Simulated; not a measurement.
With plane-wave PAW LDA, BeO in the wurtzite structure (P6_3mc) relaxes to a = 2.665 Å, c = 4.329 Å. Be has 4 nearest neighbours from 1.63 Å (tetrahedral); O has 4 nearest neighbours from 1.63 Å (tetrahedral). Its formation energy from the elements is -2.94 eV/atom, with no fitted shifts.

The Kohn–Sham gap is 7.94 eV (direct). The valence maximum lies at Γ and the conduction minimum at Γ. The electron mass is 0.58, 0.68, 0.68 mₑ (principal values). The hole mass is 0.39, 3.3, 3.3 mₑ (principal values).

An equation-of-state fit gives a bulk modulus of 232 GPa. The relaxed-ion elastic constants in GPa are C11 = 463, C12 = 134, C13 = 95.8, C33 = 506, C44 = 145. The elastic constants imply a Debye temperature near 1270 K. Perturbation theory gives ε∞ = 3.08 (xx = yy), 3.14 (zz). Letting the ions move raises it to ε0 = 6.57 (xx = yy), 7.31 (zz). Born charges are Be +1.79, O -1.79 e. The phonon dispersion is stable (no imaginary branch). Without the LO–TO term the highest mode at Γ lies at 26.82 THz.

Measured, for comparison: gap (eV) 11.29 [Γ/Γ; static lattice; as given in Anna Miglio, Véronique Brousseau-Couture, Emile Godbout et al., npj Computational Materials (2020), arXiv:2011.12765] against 7.94; ε∞ 2.95 [temperature not stated; as given in Jiangang He, Cesare Franchini, Journal of Physics Condensed Matter (2017), arXiv:1706.08159] against 3.10; K_Hill (GPa) 224 [temperature not stated; as given in Cormac Toher, Corey Oses, Jose J. Plata et al., Physical Review Materials (2017), arXiv:1611.05714] against 232. The calculation is for a static lattice.

The cell was relaxed with LDA under the symmetry of its start. The references are the lowest solids computed at this level, not always the standard phases (solids in place of the gases).

Potentials: the earlier of the program's two PAW sets. The files were generated under PBE; for other functionals the program regenerates the frozen cores, and for LDA and PBEsol the local potential too.
